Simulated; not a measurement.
# N₂H+ (singlet): one geometry, many settings

What do other methods and options give for N₂H+ (singlet) at this geometry, and how long do they take?

Computed with an electronic-structure code, Gaussian basis. Level: the settings change from run to run.

13 further runs of the same task are left out: 1 for a mislabelled method, 4 that didn't finish, 8 set aside as unsound or not needed.

**1. What is computed**

The geometry is a PBE0/def2-TZVP stationary point (not a proven minimum) of the parent state, kept for this charge and spin.

3 atoms, charge 1, spin multiplicity 1.

Atoms are counted from 1 here; the program's logs count them from 0.

Bond lengths: N1–N2 1.165 Å, N1–H3 1.057 Å. Angles: N2–N1–H3 117.5°.

**2. NEVPT2(2,2)/STO-3G**

in.yaml reads:

```yaml
crystal:
  periodic: [false, false, false]
  atoms:
    - {symbol: N, position_ang: [0.000000, -0.129220, 0.530635]}
    - {symbol: N, position_ang: [0.000000, 0.078417, -0.615382]}
    - {symbol: H, position_ang: [0.000000, 0.705987, 1.177680]}
basis:
  gaussian: {orbitals: STO-3G}
total_charge: 1
correlation: {method: sc_nevpt2, electrons: all, active_space: {window: {electrons: 2, orbitals: 2}}}
```

Launch:

```sh
$ dft run in.yaml --threads 1 --pin off --events-out ev --progress --plain --max-ram 2393MiB
```

The log of the run:

```text
Functional definition: HF
  name "HF"
  cite "Fock, Z. Phys. 61, 126 (1930) doi:10.1007/BF01340294"
  parent pbe
  exchange = exact_x
  correlation = 0
146 factors; integrals over basis functions are off by at most 2.7e-5 eV
mean field evaluation 1: about -2930.0874 eV, gradient 4.4e0 eV
mean field evaluation 2: about -2930.0945 eV, gradient 4.3e0 eV
mean field evaluation 4: about -2930.1876 eV, gradient 1.1e0 eV
mean field evaluation 8: about -2930.1949 eV, gradient 5.0e-3 eV
mean field -2930.19494485 eV, -107.6826780657 hartree, gradient 1.3e-6 eV, S^2 0.000000; 0 other end points of the search recorded, 0 dependent functions left out; unrestricted orbitals would lower it
reference -2930.19494485 eV, -107.6826780657 hartree; 7, 7 occupied and 4, 4 virtual orbitals, 146 factors
state -2931.42610548 eV, -107.7279223845 hartree
state -2931.42610548 eV, -107.7279223845 hartree; corrected -2934.86340618 eV, -107.8542408551 hartree
Total energy: -2934.86340618 eV, -107.8542408551 hartree
```

It took 0.12 s on 1 thread of Arm Neoverse V1, shared host.

From the report: 4 determinants; active occupations 1.89, 0.11.

**3. CCSD(T)/6-31G**

in.yaml reads:

```yaml
crystal:
  periodic: [false, false, false]
  atoms:
    - {symbol: N, position_ang: [0.000000, -0.129220, 0.530635]}
    - {symbol: N, position_ang: [0.000000, 0.078417, -0.615382]}
    - {symbol: H, position_ang: [0.000000, 0.705987, 1.177680]}
basis:
  gaussian: {orbitals: 6-31G}
total_charge: 1
magnetization: {spin_polarized: true, initial_magnetization: 0}
hamiltonian: {xc: {name: r2SCAN}}
correlation: {method: ccsd_t, electrons: valence, diis_vectors: 2}
accuracy: high
```

Same command.

The log of the run (excerpt; [...] marks lines left out):

```text
Functional definition: r2SCAN
  name "r2SCAN"
  cite "Furness, Kaplan, Ning, Perdew & Sun, J. Phys. Chem. Lett. 11, 8208 (2020) doi:10.1021/acs.jpclett.0c02405"
  cite "Furness, Kaplan, Ning, Perdew & Sun, J. Phys. Chem. Lett. 11, 9248 (2020) doi:10.1021/acs.jpclett.0c03077"
  parent r2scan
[...]
475 factors; integrals over basis functions are off by at most 3.3e-9 eV
[...]
mean field -2981.50481524 eV, -109.5682810234 hartree, gradient 9.7e-9 eV, S^2 0.000000; 0 other end points of the search recorded, 0 dependent functions left out
2 core orbitals not correlated: weight in the atoms' cores, before any rotation towards them, 1.000 or more for the frozen orbitals, at most 0.000 for the correlated occupied ones
reference -2965.84492948 eV, -108.9927908365 hartree; 5, 5 occupied and 13, 13 virtual orbitals, 475 factors
second order -7.68093819 eV of doubles, -0.23152920 eV of singles
cycle   1  -6.39263924 eV  change     1.5e0 eV  update   1.4e-1
[...]
cycle  29  -7.10821467 eV  change  -9.0e-10 eV  update  7.7e-10
perturbative correction -0.35360257 eV, -0.0129946548 hartree
WARN: the results are in doubt because among natural orbitals full CI differs from the method by -0.084 eV
Total energy: -2973.30674672 eV, -109.2670075623 hartree
In doubt: among natural orbitals full CI differs from the method by -0.084 eV
```

It took 2.9 s on 1 thread of Arm Neoverse V1, shared host.

From the report: ⟨S²⟩ of the determinant 0.000 (pure singlet: 0.00); correlation -7.4618 eV; T1 0.012; largest double amplitude 0.14. The orbitals are Kohn-Sham ones, so correlation energy and T1 don't compare with those on Hartree-Fock orbitals. The program marks this result as in doubt; its last lines say why.

**4. CCSDT(Q)/B on RHF/STO-3G**

in.yaml reads:

```yaml
crystal:
  periodic: [false, false, false]
  atoms:
    - {symbol: N, position_ang: [0.000000, -0.129220, 0.530635]}
    - {symbol: N, position_ang: [0.000000, 0.078417, -0.615382]}
    - {symbol: H, position_ang: [0.000000, 0.705987, 1.177680]}
basis:
  gaussian: {orbitals: STO-3G, point_charges: [{charge: 1.00, position_ang: [3.076, 0.133, -0.464]}]}
total_charge: 1
magnetization: {spin_polarized: false}
correlation: {method: ccsdt_q_b, electrons: valence}
scf: {lower_state_search: light}
```

Same command.

The log of the run (excerpt; [...] marks lines left out):

```text
Functional definition: HF
  name "HF"
  cite "Fock, Z. Phys. 61, 126 (1930) doi:10.1007/BF01340294"
  parent pbe
[...]
168 factors; integrals over basis functions are off by at most 2.1e-8 eV
[...]
mean field -2925.81794469 eV, -107.5218262766 hartree, gradient 1.2e-6 eV, S^2 0.000000; 0 other end points of the search recorded, 0 dependent functions left out; unrestricted orbitals would lower it
2 core orbitals not correlated: weight in the atoms' cores, before any rotation towards them, 1.000 or more for the frozen orbitals, at most 0.000 for the correlated occupied ones
reference -2925.81794469 eV, -107.5218262766 hartree; 5, 5 occupied and 4, 4 virtual orbitals, 168 factors
second order -4.91796039 eV of doubles, -0.00000000 eV of singles
cycle   1  -4.58769725 eV  change    3.3e-1 eV  update   1.2e-1
[...]
cycle  13  -5.17853101 eV  change    9.3e-7 eV  update   1.2e-6
perturbative correction -0.05349436 eV, -0.0019658815 hartree
Total energy: -2931.04997005 eV, -107.7140996625 hartree
```

Wall time 0.18 s (1 thread of Arm Neoverse V1, shared host).

From the report: correlation -5.2320 eV; T1 0.027; largest double amplitude 0.14.

**5. CCSDT(Q)/cc-pVDZ**

in.yaml reads:

```yaml
crystal:
  periodic: [false, false, false]
  atoms:
    - {symbol: N, position_ang: [0.000000, -0.129220, 0.530635]}
    - {symbol: N, position_ang: [0.000000, 0.078417, -0.615382]}
    - {symbol: H, position_ang: [0.000000, 0.705987, 1.177680]}
basis:
  gaussian: {orbitals: cc-pVDZ}
total_charge: 1
magnetization: {spin_polarized: false}
hamiltonian: {xc: {name: B3LYP}}
correlation: {method: ccsdt_q, electrons: valence, diis_vectors: 1}
scf: {omitted_lower_state_checks: [cluster_reference]}
```

Launched as before.

The log of the run (excerpt; [...] marks lines left out):

```text
Functional definition: B3LYP
  name "B3LYP"
  cite "Stephens, Devlin, Chabalowski & Frisch, J. Phys. Chem. 98, 11623 (1994) doi:10.1021/j100096a001"
  cite "Becke, Phys. Rev. A 38, 3098 (1988) doi:10.1103/PhysRevA.38.3098"
  cite "Lee, Yang & Parr, Phys. Rev. B 37, 785 (1988) doi:10.1103/PhysRevB.37.785"
  cite "Vosko, Wilk & Nusair, Can. J. Phys. 58, 1200 (1980) doi:10.1139/p80-159"
[...]
599 factors; integrals over basis functions are off by at most 1.4e-7 eV
[...]
a density is far from that of the atoms, so the factors are made again for it
625 factors; integrals over basis functions are off by at most 1.4e-7 eV
[...]
mean field -2984.92123683 eV, -109.6938322014 hartree, gradient 7.3e-6 eV, S^2 0.000000; 1 other end points of the search recorded, 0 dependent functions left out
2 core orbitals not correlated: weight in the atoms' cores, before any rotation towards them, 1.000 or more for the frozen orbitals, at most 0.000 for the correlated occupied ones
reference -2968.29480539 eV, -109.0828221154 hartree; 5, 5 occupied and 26, 26 virtual orbitals, 625 factors
second order -9.57551861 eV of doubles, -0.26212307 eV of singles
cycle   1  -8.68225142 eV  change     1.1e0 eV  update   1.4e-1
[...]
cycle  31  -9.82071896 eV  change    1.8e-7 eV  update   2.7e-7
perturbative correction -0.07217390 eV, -0.0026523419 hartree
Total energy: -2978.18769824 eV, -109.4463792222 hartree
Checks for a lower state left out: cluster_reference
```

Run time: 4.7 s. Hardware: 1 thread of Arm Neoverse V1, shared host.

From the report: correlation -9.8929 eV; T1 0.008; largest double amplitude 0.14. The orbitals are Kohn-Sham ones, so correlation energy and T1 don't compare with those on Hartree-Fock orbitals.

**6. CCSDT(Q)/B on RHF/cc-pVDZ**

Edit in.yaml of step 5 so:

```diff
@@ -10,4 +10,5 @@
 magnetization: {spin_polarized: false}
-hamiltonian: {xc: {name: B3LYP}}
-correlation: {method: ccsdt_q, electrons: valence, diis_vectors: 1}
-scf: {omitted_lower_state_checks: [cluster_reference]}
+hamiltonian: {pseudopotentials: {relativity: none}}
+correlation: {method: ccsdt_q_b, electrons: outside_noble_gas}
+scf: {lower_state_search: light}
+output: {forces: true}
```

Launched as before.

The log of the run (excerpt; [...] marks lines left out):

```text
Functional definition: HF
  name "HF"
  cite "Fock, Z. Phys. 61, 126 (1930) doi:10.1007/BF01340294"
  parent pbe
[...]
599 factors; integrals over basis functions are off by at most 1.4e-7 eV
[...]
mean field -2968.64452389 eV, -109.0956740335 hartree, gradient 3.3e-6 eV, S^2 0.000000; 0 other end points of the search recorded, 0 dependent functions left out; unrestricted orbitals would lower it
2 core orbitals not correlated: weight in the atoms' cores, before any rotation towards them, 1.000 or more for the frozen orbitals, at most 0.000 for the correlated occupied ones
reference -2968.64452389 eV, -109.0956740335 hartree; 5, 5 occupied and 26, 26 virtual orbitals, 599 factors
second order -8.91058628 eV of doubles, -0.00000000 eV of singles
cycle   1  -8.46775128 eV  change    4.4e-1 eV  update   1.3e-1
[...]
cycle  15  -9.50665971 eV  change    8.1e-7 eV  update   6.5e-7
perturbative correction -0.05816250 eV, -0.0021374325 hartree
[...]
Total energy: -2978.20934610 eV, -109.4471747665 hartree
Atom 0 at     0.000000    -0.129220     0.530635 Å, force    -0.000000     2.467407    -4.524754 eV/Å
Atom 1 at     0.000000     0.078417    -0.615382 Å, force     0.000000    -1.868886     3.226094 eV/Å
Atom 2 at     0.000000     0.705987     1.177680 Å, force     0.000000    -0.598521     1.298660 eV/Å
Dipole moment:     0.000000     0.273579     0.424283 e Å
```

Run time: 33 s. Hardware: 1 thread of Arm Neoverse V1, shared host; peak memory 0.43 GiB.

From the report: correlation -9.5648 eV; T1 0.029; largest double amplitude 0.14.

**7. The runs in one table**

 † marks a result that the program doubts.

```
                                           level         correlated  functions  energy (eV)    time
                              NEVPT2(2,2)/STO-3G                all         11   -2934.8634  0.12 s
            CCSD(T)/6-31G (on r2SCAN orbitals) †            valence         20   -2973.3067   2.9 s
CCSDT(Q)/B on RHF/STO-3G (beside a point charge)            valence         11   -2931.0500  0.18 s
            CCSDT(Q)/cc-pVDZ (on B3LYP orbitals)            valence         33   -2978.1877   4.7 s
                       CCSDT(Q)/B on RHF/cc-pVDZ  outside noble gas         33   -2978.2093    33 s
```

**8. What came out**

| quantity | value |
| --- | --- |
| runs | 5 |
| quickest | NEVPT2(2,2)/STO-3G, 0.12 s |
| slowest | CCSDT(Q)/B on RHF/cc-pVDZ, 33 s |

Total energies in different bases, with other cores or another treatment of relativity can't be set against each other. CCSDT(Q)/B on RHF/cc-pVDZ took 271 times as long as NEVPT2(2,2)/STO-3G; the jobs differ in more than the method.
